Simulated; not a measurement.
# CH₃Al (singlet): correlated methods under varied settings at a displaced geometry (v1), part 2 of 2

Gaussian basis; the settings change from run to run. Earlier steps stand in the parts before.

## 7. MP2 on RHF/cc-pVDZ

File in.yaml:

```yaml
crystal:
  periodic: [false, false, false]
  atoms:
    - {symbol: Al, position_ang: [-0.020104, 0.004134, 0.591811]}
    - {symbol: C, position_ang: [0.047018, -0.012010, -1.200038]}
    - {symbol: H, position_ang: [0.210544, 0.047302, 2.100059]}
    - {symbol: H, position_ang: [-0.095129, 0.896994, -1.795499]}
    - {symbol: H, position_ang: [-0.137514, -0.911843, -1.846987]}
basis:
  gaussian: {orbitals: cc-pVDZ}
magnetization: {spin_polarized: false}
correlation: {method: mp2, electrons: all}
accuracy: high
output: {forces: true}
```

On the command line:

```
> dft run in.yaml --threads 1 --pin off --events-out ev --progress --plain --max-ram 2393MiB
```

Output:

```text
Functional definition: HF
  name "HF"
  cite "Fock, Z. Phys. 61, 126 (1930) doi:10.1007/BF01340294"
  parent pbe
  exchange = exact_x
  correlation = 0
1015 factors; integrals over basis functions are off by at most 3.2e-9 eV
mean field evaluation 1: about -7654.2347 eV, gradient 3.3e1 eV
mean field evaluation 2: about -7654.2371 eV, gradient 3.3e1 eV
mean field evaluation 4: about -7657.8650 eV, gradient 2.6e0 eV
mean field evaluation 8: about -7657.9351 eV, gradient 8.5e-2 eV
mean field -7657.93525599 eV, -281.4239299227 hartree, gradient 2.0e-8 eV, S^2 0.000000; 0 other end points of the search recorded, 0 dependent functions left out; unrestricted orbitals would lower it
mean field evaluation 16: about -7657.9341 eV, gradient 5.9e0 eV
reference -7657.93525599 eV, -281.4239299227 hartree; 11, 11 occupied and 36, 36 virtual orbitals, 1015 factors
second order -5.93331689 eV of doubles, -0.00000000 eV of singles
the calculation of the forces begins
Total energy: -7663.86857288 eV, -281.6419752968 hartree
Atom 0 at    -0.020104     0.004134     0.591811 Å, force    -0.191564    -0.026234    -0.350228 eV/Å
Atom 1 at     0.047018    -0.012010    -1.200038 Å, force    -0.184973    -0.726340    -1.141411 eV/Å
Atom 2 at     0.210544     0.047302     2.100059 Å, force     0.147518     0.007095     0.704268 eV/Å
Atom 3 at    -0.095129     0.896994    -1.795499 Å, force     0.043210     0.292150     0.100367 eV/Å
Atom 4 at    -0.137514    -0.911843    -1.846987 Å, force     0.185808     0.453329     0.687004 eV/Å
Dipole moment:    -0.051206     0.001416     0.371715 e Å
```

It took 1.6 s on 1 thread of Arm Neoverse V1, shared host.

## 8. BCCD on RHF/cc-pVDZ

in.yaml, as its differences from that of step 7:

```diff
@@ -11,4 +11,4 @@
 magnetization: {spin_polarized: false}
-correlation: {method: mp2, electrons: all}
-accuracy: high
+correlation: {method: bccd, electrons: all}
+scf: {lower_state_search: light}
 output: {forces: true}
```

Launched as before.

Output:

```text
Functional definition: HF
  name "HF"
  cite "Fock, Z. Phys. 61, 126 (1930) doi:10.1007/BF01340294"
  parent pbe
  exchange = exact_x
  correlation = 0
442 factors; integrals over basis functions are off by at most 1.1e-3 eV
mean field evaluation 1: about -7654.2363 eV, gradient 3.3e1 eV
mean field evaluation 2: about -7654.2375 eV, gradient 3.3e1 eV
mean field evaluation 4: about -7657.8650 eV, gradient 2.6e0 eV
mean field evaluation 8: about -7657.9351 eV, gradient 8.4e-2 eV
mean field evaluation 16: about -7657.9241 eV, gradient 8.7e-1 eV
mean field -7657.93519890 eV, -281.4239278248 hartree, gradient 1.7e-6 eV, S^2 0.000000; 0 other end points of the search recorded, 0 dependent functions left out; unrestricted orbitals would lower it
reference -7657.93519890 eV, -281.4239278248 hartree; 11, 11 occupied and 36, 36 virtual orbitals, 442 factors
second order -5.93327962 eV of doubles, -0.00000000 eV of singles
cycle   1  -6.34149954 eV  change   -4.1e-1 eV  update   7.8e-2
cycle   2  -6.57123944 eV  change   -2.3e-1 eV  update   2.9e-2
cycle   3  -6.62646048 eV  change   -5.5e-2 eV  update   1.4e-2
cycle   4  -6.62223458 eV  change    4.2e-3 eV  update   4.7e-3
cycle   5  -6.62237865 eV  change   -1.4e-4 eV  update   2.5e-3
cycle   6  -6.62269538 eV  change   -3.2e-4 eV  update   8.2e-4
cycle   7  -6.62291500 eV  change   -2.2e-4 eV  update   3.7e-4
cycle   8  -6.62296864 eV  change   -5.4e-5 eV  update   1.4e-4
cycle   9  -6.62297820 eV  change   -9.6e-6 eV  update   5.7e-5
cycle  10  -6.62295703 eV  change    2.1e-5 eV  update   2.3e-5
cycle  11  -6.62296512 eV  change   -8.1e-6 eV  update   1.1e-5
cycle  12  -6.62296464 eV  change    4.8e-7 eV  update   4.1e-6
cycle  13  -6.62296747 eV  change   -2.8e-6 eV  update   1.7e-6
the calculation of the forces begins
Total energy: -7664.55816638 eV, -281.6673173902 hartree
Atom 0 at    -0.020104     0.004134     0.591811 Å, force    -0.280079    -0.026808    -0.304826 eV/Å
Atom 1 at     0.047018    -0.012010    -1.200038 Å, force    -0.150455    -0.715435    -1.107605 eV/Å
Atom 2 at     0.210544     0.047302     2.100059 Å, force     0.200270     0.006429     0.718871 eV/Å
Atom 3 at    -0.095129     0.896994    -1.795499 Å, force     0.043876     0.293698     0.054532 eV/Å
Atom 4 at    -0.137514    -0.911843    -1.846987 Å, force     0.186388     0.442116     0.639028 eV/Å
Dipole moment:    -0.027527     0.001299     0.359037 e Å
```

Wall time 3.2 s (1 thread of Arm Neoverse V1, shared host).

From the report: correlation -6.6230 eV; largest double amplitude 0.12.

## 9. CCSDT/6-31G*

in.yaml, as its differences from that of step 8:

```diff
@@ -9,6 +9,5 @@
 basis:
-  gaussian: {orbitals: cc-pVDZ}
-magnetization: {spin_polarized: false}
-correlation: {method: bccd, electrons: all}
-scf: {lower_state_search: light}
-output: {forces: true}
+  gaussian: {orbitals: "6-31G*"}
+magnetization: {spin_polarized: true, initial_magnetization: 0}
+hamiltonian: {xc: {name: PBE}}
+correlation: {method: ccsdt, electrons: outside_noble_gas}
```

The command is unchanged.

Output:

```text
Functional definition: PBE
  name "PBE"
  cite "Perdew, Burke & Ernzerhof, Phys. Rev. Lett. 77, 3865 (1996) doi:10.1103/PhysRevLett.77.3865"
  parent pbe
  parameter kappa = 0.804
  parameter beta = 0.06672455060314922
  exchange = pbe_x(kappa = kappa, mu = beta*pi^2/3)
  correlation = pbe_c(beta = beta)
724 factors; integrals over basis functions are off by at most 1.9e-7 eV
mean field evaluation 1: about -7661.3861 eV, gradient 4.8e1 eV
mean field evaluation 2: about -7661.3811 eV, gradient 4.8e1 eV
mean field evaluation 4: about -7671.2577 eV, gradient 1.5e1 eV
mean field evaluation 8: about -7674.2322 eV, gradient 3.4e-1 eV
mean field evaluation 16: about -7674.2317 eV, gradient 1.3e-5 eV
mean field evaluation 32: about -7625.3696 eV, gradient 3.1e1 eV
mean field -7674.23167599 eV, -282.0228123117 hartree, gradient 3.9e-6 eV, S^2 0.000000; 2 other end points of the search recorded, 0 dependent functions left out
6 core orbitals not correlated: weight in the atoms' cores, before any rotation towards them, 1.000 or more for the frozen orbitals, at most 0.000 for the correlated occupied ones
reference -7656.91246025 eV, -281.3863428725 hartree; 5, 5 occupied and 29, 29 virtual orbitals, 724 factors
second order -5.53693808 eV of doubles, -0.26775338 eV of singles
cycle   1  -5.80275127 eV  change   -6.5e-3 eV  update   9.7e-2
cycle   2  -6.15725506 eV  change   -3.5e-1 eV  update   5.4e-2
cycle   3  -6.39595526 eV  change   -2.4e-1 eV  update   2.4e-2
cycle   4  -6.41368443 eV  change   -1.8e-2 eV  update   9.8e-3
cycle   5  -6.40249474 eV  change    1.1e-2 eV  update   5.8e-3
cycle   6  -6.40586607 eV  change   -3.4e-3 eV  update   1.8e-3
cycle   7  -6.40730119 eV  change   -1.4e-3 eV  update   9.9e-4
cycle   8  -6.40678379 eV  change    5.2e-4 eV  update   4.8e-4
cycle   9  -6.40667980 eV  change    1.0e-4 eV  update   2.5e-4
cycle  10  -6.40667336 eV  change    6.4e-6 eV  update   1.1e-4
cycle  11  -6.40673431 eV  change   -6.1e-5 eV  update   5.3e-5
cycle  12  -6.40671728 eV  change    1.7e-5 eV  update   2.3e-5
cycle  13  -6.40674675 eV  change   -2.9e-5 eV  update   1.1e-5
cycle  14  -6.40674280 eV  change    3.9e-6 eV  update   4.9e-6
cycle  15  -6.40674457 eV  change   -1.8e-6 eV  update   2.9e-6
cycle  16  -6.40674641 eV  change   -1.8e-6 eV  update   1.9e-6
cycle  17  -6.40674484 eV  change    1.6e-6 eV  update   1.2e-6
cycle  18  -6.40674570 eV  change   -8.6e-7 eV  update   6.4e-7
Total energy: -7663.31920595 eV, -281.6217864344 hartree
```

Wall time 14 s (1 thread of Arm Neoverse V1, shared host).

From the report: ⟨S²⟩ of the determinant 0.000 (pure singlet: 0.00); correlation -6.4067 eV; T1 0.014; largest double amplitude 0.13. The orbitals are Kohn-Sham ones, so correlation energy and T1 don't compare with those on Hartree-Fock orbitals.

## 10. CCSD(T)/STO-3G

in.yaml, as its differences from that of step 9:

```diff
@@ -9,5 +9,8 @@
 basis:
-  gaussian: {orbitals: "6-31G*"}
-magnetization: {spin_polarized: true, initial_magnetization: 0}
-hamiltonian: {xc: {name: PBE}}
-correlation: {method: ccsdt, electrons: outside_noble_gas}
+  gaussian: {orbitals: STO-3G}
+magnetization: {spin_polarized: false}
+hamiltonian: {xc: {name: B3LYP}}
+correlation: {method: ccsd_t, electrons: outside_noble_gas}
+accuracy: high
+scf: {lower_state_search: off}
+output: {forces: true}
```

Same command.

Output:

```text
Functional definition: B3LYP
  name "B3LYP"
  cite "Stephens, Devlin, Chabalowski & Frisch, J. Phys. Chem. 98, 11623 (1994) doi:10.1021/j100096a001"
  cite "Becke, Phys. Rev. A 38, 3098 (1988) doi:10.1103/PhysRevA.38.3098"
  cite "Lee, Yang & Parr, Phys. Rev. B 37, 785 (1988) doi:10.1103/PhysRevB.37.785"
  cite "Vosko, Wilk & Nusair, Can. J. Phys. 58, 1200 (1980) doi:10.1139/p80-159"
  parameter a0 = 0.2
  parameter ax = 0.72
  parameter ac = 0.81
  exchange = (1 - a0 - ax)*slater_x + ax*b88_x + a0*exact_x
  correlation = (1 - ac)*vwn_rpa_c + ac*lyp_c
these checks for a lower state are left out or cut short: starts, cluster_reference, orbital_swaps, neighbouring_geometries, increment
287 factors; integrals over basis functions are off by at most 1.7e-8 eV
mean field evaluation 1: about -7581.4991 eV, gradient 3.5e1 eV
mean field evaluation 2: about -7581.4652 eV, gradient 3.5e1 eV
mean field evaluation 4: about -7586.5481 eV, gradient 3.7e0 eV
mean field evaluation 8: about -7586.6193 eV, gradient 1.5e-1 eV
mean field evaluation 16: about -7586.6194 eV, gradient 1.2e-6 eV
mean field -7586.61936989 eV, -278.8031194480 hartree, gradient 6.5e-9 eV, S^2 0.000000; 0 other end points of the search recorded, 0 dependent functions left out
6 core orbitals not correlated: weight in the atoms' cores, before any rotation towards them, 0.999 or more for the frozen orbitals, at most 0.000 for the correlated occupied ones
reference -7564.36391776 eV, -277.9852466678 hartree; 5, 5 occupied and 6, 6 virtual orbitals, 287 factors
second order -3.00835550 eV of doubles, -0.10995192 eV of singles
cycle   1  -3.34599519 eV  change   -2.4e-1 eV  update   1.1e-1
cycle   2  -3.62251325 eV  change   -2.8e-1 eV  update   4.0e-2
cycle   3  -3.77377094 eV  change   -1.5e-1 eV  update   2.5e-2
cycle   4  -3.78170383 eV  change   -7.9e-3 eV  update   7.5e-3
cycle   5  -3.78069520 eV  change    1.0e-3 eV  update   2.1e-3
cycle   6  -3.78059797 eV  change    9.7e-5 eV  update   7.6e-4
cycle   7  -3.78054121 eV  change    5.7e-5 eV  update   2.7e-4
cycle   8  -3.78070812 eV  change   -1.7e-4 eV  update   1.2e-4
cycle   9  -3.78066661 eV  change    4.2e-5 eV  update   5.1e-5
cycle  10  -3.78064764 eV  change    1.9e-5 eV  update   2.1e-5
cycle  11  -3.78065448 eV  change   -6.8e-6 eV  update   1.2e-5
cycle  12  -3.78065746 eV  change   -3.0e-6 eV  update   7.0e-6
cycle  13  -3.78065366 eV  change    3.8e-6 eV  update   3.0e-6
cycle  14  -3.78065228 eV  change    1.4e-6 eV  update   8.2e-7
cycle  15  -3.78065284 eV  change   -5.7e-7 eV  update   3.1e-7
cycle  16  -3.78065281 eV  change    3.2e-8 eV  update   1.1e-7
cycle  17  -3.78065270 eV  change    1.1e-7 eV  update   5.1e-8
cycle  18  -3.78065271 eV  change   -1.6e-8 eV  update   3.5e-8
cycle  19  -3.78065207 eV  change    6.4e-7 eV  update   1.6e-7
cycle  20  -3.78065197 eV  change    1.0e-7 eV  update   7.8e-8
cycle  21  -3.78065186 eV  change    1.1e-7 eV  update   3.9e-8
cycle  22  -3.78065185 eV  change    1.7e-8 eV  update   1.1e-8
cycle  23  -3.78065184 eV  change    4.4e-9 eV  update   2.8e-9
cycle  24  -3.78065184 eV  change   9.6e-10 eV  update  9.4e-10
perturbative correction -0.11795018 eV, -0.0043345893 hartree
the calculation of the forces begins
Total energy: -7568.26251979 eV, -278.1285176497 hartree
Atom 0 at    -0.020104     0.004134     0.591811 Å, force    -0.628877    -0.025619    -1.257289 eV/Å
Atom 1 at     0.047018    -0.012010    -1.200038 Å, force     0.264497    -0.773869     1.055963 eV/Å
Atom 2 at     0.210544     0.047302     2.100059 Å, force     0.306252    -0.033190    -0.591902 eV/Å
Atom 3 at    -0.095129     0.896994    -1.795499 Å, force    -0.051434     0.472680     0.054940 eV/Å
Atom 4 at    -0.137514    -0.911843    -1.846987 Å, force     0.109562     0.359999     0.738288 eV/Å
Dipole moment:    -0.058361     0.000705     0.413242 e Å
Checks for a lower state left out: starts, cluster_reference, orbital_swaps, neighbouring_geometries, increment
```

Run time: 2.8 s. Hardware: 1 thread of Arm Neoverse V1, shared host.

From the report: correlation -3.8986 eV; T1 0.019; largest double amplitude 0.17. The orbitals are Kohn-Sham ones, so correlation energy and T1 don't compare with those on Hartree-Fock orbitals.

## 11. The runs in one table

| level | correlated | functions | energy (eV) | time |
| --- | --- | --- | --- | --- |
| HF/6-31G |  | 28 | -7656.8447 | 0.36 s |
| CISD/cc-pVDZ | all | 47 | -7664.0309 | 11 s |
| CCSD(T)/6-31G* (on PBE orbitals) | outside noble gas | 40 | -7663.3000 | 1.3 s |
| BCCD(T) on RHF/cc-pVDZ | valence | 47 | -7664.6223 | 1.8 s |
| CISD/6-31G* (beside a point charge, relativity set) | outside noble gas | 40 | -7673.9410 | 0.9 s |
| MP2 on RHF/cc-pVDZ | all | 47 | -7663.8686 | 1.6 s |
| BCCD on RHF/cc-pVDZ | all | 47 | -7664.5582 | 3.2 s |
| CCSDT/6-31G* (on PBE orbitals) | outside noble gas | 40 | -7663.3192 | 14 s |
| CCSD(T)/STO-3G (on B3LYP orbitals) | outside noble gas | 17 | -7568.2625 | 2.8 s |

## 12. Summary of results

The summary covers parts 1 to 2.

| quantity | value |
| --- | --- |
| runs | 9 |
| quickest | HF/6-31G, 0.36 s |
| slowest | CCSDT/6-31G* (on PBE orbitals), 14 s |

Total energies in different bases, with other cores or another treatment of relativity can't be set against each other. CCSDT/6-31G* (on PBE orbitals) took 39 times as long as HF/6-31G; the jobs differ in more than the method.
